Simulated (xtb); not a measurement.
xtb input (GFN1-xTB):

```bash
xtb mol.xyz --gfn 1 --sp --chrg 0 --uhf 1
```
mol.xyz:
```
2

C     -0.00000000    -0.00000000    -0.16050164
H      0.00000000     0.00000000     0.96300985
```

Output:

```
-----------------------------------------------------------
     |                   =====================                   |
     |                           x T B                           |
     |                   =====================                   |
     |                         S. Grimme                         |
     |          Mulliken Center for Theoretical Chemistry        |
     |                    University of Bonn                     |
      -----------------------------------------------------------

   xtb is free software: you can redistribute it and/or modify it under
   the terms of the GNU Lesser General Public License as published by
   the Free Software Foundation, either version 3 of the License, or
   (at your option) any later version.

   xtb is distributed in the hope that it will be useful,
   but WITHOUT ANY WARRANTY; without even the implied warranty of
   MERCHANTABILITY or FITNESS FOR A PARTICULAR PURPOSE.  See the
   GNU Lesser General Public License for more details.

   Cite this work as:
   * C. Bannwarth, E. Caldeweyher, S. Ehlert, A. Hansen, P. Pracht,
     J. Seibert, S. Spicher, S. Grimme, WIREs Comput. Mol. Sci., 2020, 11,
     e01493. DOI: 10.1002/wcms.1493

   for GFN2-xTB:
   * C. Bannwarth, S. Ehlert and S. Grimme., J. Chem. Theory Comput., 2019,
     15, 1652-1671. DOI: 10.1021/acs.jctc.8b01176
   for GFN1-xTB:
   * S. Grimme, C. Bannwarth, P. Shushkov, J. Chem. Theory Comput., 2017,
     13, 1989-2009. DOI: 10.1021/acs.jctc.7b00118
   for GFN0-xTB:
   * P. Pracht, E. Caldeweyher, S. Ehlert, S. Grimme, ChemRxiv, 2019, preprint.
     DOI: 10.26434/chemrxiv.8326202.v1
   for GFN-FF:
   * S. Spicher and S. Grimme, Angew. Chem. Int. Ed., 2020, 59, 15665-15673.
     DOI: 10.1002/anie.202004239

   for ALPB and GBSA implicit solvation:
   * S. Ehlert, M. Stahn, S. Spicher, S. Grimme, J. Chem. Theory Comput.,
     2021, 17, 4250-4261. DOI: 10.1021/acs.jctc.1c00471

   for ddCOSMO and CPCM-X implicit solvation:
   * M. Stahn, S. Ehlert, S. Grimme, J. Phys. Chem. A,
     2023, XX, XXXX-XXXX. DOI: 10.1021/acs.jpca.3c04382

   for DFT-D4:
   * E. Caldeweyher, C. Bannwarth and S. Grimme, J. Chem. Phys., 2017,
     147, 034112. DOI: 10.1063/1.4993215
   * E. Caldeweyher, S. Ehlert, A. Hansen, H. Neugebauer, S. Spicher,
     C. Bannwarth and S. Grimme, J. Chem. Phys., 2019, 150, 154122.
     DOI: 10.1063/1.5090222
   * E. Caldeweyher, J.-M. Mewes, S. Ehlert and S. Grimme, Phys. Chem. Chem. Phys.
     2020, 22, 8499-8512. DOI: 10.1039/D0CP00502A

   for sTDA-xTB:
   * S. Grimme and C. Bannwarth, J. Chem. Phys., 2016, 145, 054103.
     DOI: 10.1063/1.4959605

   in the mass-spec context:
   * V. Asgeirsson, C. Bauer and S. Grimme, Chem. Sci., 2017, 8, 4879.
     DOI: 10.1039/c7sc00601b
   * J. Koopman and S. Grimme, ACS Omega 2019, 4, 12, 15120-15133.
     DOI: 10.1021/acsomega.9b02011

   for metadynamics refer to:
   * S. Grimme, J. Chem. Theory Comput., 2019, 155, 2847-2862
     DOI: 10.1021/acs.jctc.9b00143

   for SPH calculations refer to:
   * S. Spicher and S. Grimme, J. Chem. Theory Comput., 2021, 17, 1701-1714
     DOI: 10.1021/acs.jctc.0c01306

   for ONIOM refer to:
   * C. Plett, A. Katbashev, S. Ehlert, S. Grimme, M. Bursch,
     Phys. Chem. Chem. Phys., 2023, 25, 17860-17868. DOI: 10.1039/D3CP02178E

   for DIPRO refer to:
   * J. Kohn, N. Gildemeister, S. Grimme, D. Fazzi, A. Hansen,
     J. Chem. Phys., 2023, just accepted.

   for PTB refer to:
   * S. Grimme, M. Mueller, A. Hansen, J. Chem. Phys., 2023, 158, 124111.
     DOI: 10.1063/5.0137838

   with help from (in alphabetical order)
   P. Atkinson, C. Bannwarth, F. Bohle, G. Brandenburg, E. Caldeweyher
   M. Checinski, S. Dohm, S. Ehlert, S. Ehrlich, I. Gerasimov, C. Hölzer
   A. Katbashev, J. Kohn, J. Koopman, C. Lavigne, S. Lehtola, F. März, M. Müller,
   F. Musil, H. Neugebauer, J. Pisarek, C. Plett, P. Pracht, F. Pultar,
   J. Seibert, P. Shushkov, S. Spicher, M. Stahn, M. Steiner, T. Strunk,
   J. Stückrath, T. Rose, and J. Unsleber

   ID    Z sym.   atoms
    1    6 C      1
    2    1 H      2

           -------------------------------------------------
          |                Calculation Setup                |
           -------------------------------------------------

           -------------------------------------------------
          |                 G F N 1 - x T B                 |
           -------------------------------------------------

        Reference                      10.1021/acs.jctc.7b00118
      * Hamiltonian:
        H0-scaling (s, p, d)           1.850000    2.250000    2.000000
        zeta-weighting                 0.000000
      * Dispersion:
        s8                             2.400000
        a1                             0.630000
        a2                             5.000000
        s9                             0.000000
      * Repulsion:
        kExp                           1.500000
        rExp                           1.000000
      * Coulomb:
        alpha                          2.000000
        third order                    atomic
        anisotropic                    false
      * Halogen bond correction:
        rad-scale                      1.300000
        damping                        0.440000

          ...................................................
          :                      SETUP                      :
          :.................................................:
          :  # basis functions                   6          :
          :  # atomic orbitals                   6          :
          :  # shells                            4          :
          :  # electrons                         5          :
          :  # halogen bonds                     0          :
          :  max. iterations                   250          :
          :  Hamiltonian                  GFN1-xTB          :
          :  restarted?                      false          :
          :  GBSA solvation                  false          :
          :  PC potential                    false          :
          :  electronic temp.          300.0000000     K    :
          :  accuracy                    1.0000000          :
          :  -> integral cutoff          0.2500000E+02      :
          :  -> integral neglect         0.1000000E-07      :
          :  -> SCF convergence          0.1000000E-05 Eh   :
          :  -> wf. convergence          0.2000000E-04 e    :
          :  Broyden damping             0.4000000          :
          :  net charge                          0          :
          :  unpaired electrons                  1          :
          ...................................................

 iter      E             dE          RMSdq      gap      omega  full diag
   1     -2.3850987 -0.238510E+01  0.352E+00    0.00       0.0  T
   2     -2.3881257 -0.302700E-02  0.193E+00    0.00       1.0  T
   3     -2.3885784 -0.452740E-03  0.499E-01    0.00       1.0  T
   4     -2.3886178 -0.394259E-04  0.363E-02    0.00       1.9  T
   5     -2.3886187 -0.854793E-06  0.194E-04    0.00     365.2  T
   6     -2.3886187 -0.137801E-11  0.213E-04    0.00     332.2  T
   7     -2.3886187 -0.125064E-10  0.230E-08    0.00  100000.0  T

   *** convergence criteria satisfied after 7 iterations ***

         #    Occupation            Energy/Eh            Energy/eV
      -------------------------------------------------------------
         1        2.0000           -0.5731701             -15.5968
         2        2.0000           -0.4404371             -11.9849
         3        0.5000           -0.3701160             -10.0714 (HOMO)
         4        0.5000           -0.3701160             -10.0714 (LUMO)
         5                         -0.0921636              -2.5079
         6                          0.2417711               6.5789
      -------------------------------------------------------------
                  HL-Gap            0.0000000 Eh            0.0000 eV
             Fermi-level           -0.3876963 Eh          -10.5498 eV

 SCC (total)                   0 d,  0 h,  0 min,  0.001 sec
 SCC setup                      ...        0 min,  0.000 sec (  6.916%)
 Dispersion                     ...        0 min,  0.000 sec (  2.514%)
 classical contributions        ...        0 min,  0.000 sec (  1.035%)
 integral evaluation            ...        0 min,  0.000 sec ( 14.483%)
 iterations                     ...        0 min,  0.001 sec ( 52.379%)
 molecular gradient             ...        0 min,  0.000 sec ( 13.736%)
 printout                       ...        0 min,  0.000 sec (  8.234%)

         :::::::::::::::::::::::::::::::::::::::::::::::::::::
         ::                     SUMMARY                     ::
         :::::::::::::::::::::::::::::::::::::::::::::::::::::
         :: total energy              -2.375955180086 Eh    ::
         :: gradient norm              0.022053702674 Eh/a0 ::
         :: HOMO-LUMO gap              0.000000000000 eV    ::
         ::.................................................::
         :: SCC energy                -2.388618704423 Eh    ::
         :: -> electrostatic           0.000017302189 Eh    ::
         :: repulsion energy           0.012758469882 Eh    ::
         :: dispersion energy         -0.000094945545 Eh    ::
         :: halogen bond corr.         0.000000000000 Eh    ::
         :: add. restraining           0.000000000000 Eh    ::
         :: total charge               0.000000000000 e     ::
         :::::::::::::::::::::::::::::::::::::::::::::::::::::

           -------------------------------------------------
          |                Property Printout                |
           -------------------------------------------------

    * Orbital Energies and Occupations

         #    Occupation            Energy/Eh            Energy/eV
      -------------------------------------------------------------
         1        2.0000           -0.5731701             -15.5968
         2        2.0000           -0.4404371             -11.9849
         3        0.5000           -0.3701160             -10.0714 (HOMO)
         4        0.5000           -0.3701160             -10.0714 (LUMO)
         5                         -0.0921636              -2.5079
         6                          0.2417711               6.5789
      -------------------------------------------------------------
                  HL-Gap            0.0000000 Eh            0.0000 eV
             Fermi-level           -0.3876963 Eh          -10.5498 eV

  Mulliken/CM5 charges         n(s)   n(p)   n(d)
     1C    -0.01149 -0.05546   1.708  2.303  0.000
     2H     0.01149  0.05546   0.989  0.000  0.000

Wiberg/Mayer (AO) data.
largest (>0.10) Wiberg bond orders for each atom

 ---------------------------------------------------------------------------
     #   Z sym  total        # sym  WBO       # sym  WBO       # sym  WBO
 ---------------------------------------------------------------------------
     1   6 C    1.044 --     2 H    1.044
     2   1 H    1.044 --     1 C    1.044
 ---------------------------------------------------------------------------

Topologies differ in total number of bonds
Writing topology from bond orders to xtbtopo.mol

 dipole moment from electron density (au)
     X       Y       Z
   0.0000   0.0000   0.6329  total (Debye):    1.609

           -------------------------------------------------
          | TOTAL ENERGY               -2.375955180086 Eh   |
          | GRADIENT NORM               0.022053702674 Eh/α |
          | HOMO-LUMO GAP               0.000000000000 eV   |
           -------------------------------------------------

------------------------------------------------------------------------
------------------------------------------------------------------------
Note: The following floating-point exceptions are signalling: IEEE_DENORMAL
normal termination of xtb
 total:
 SCF:
```
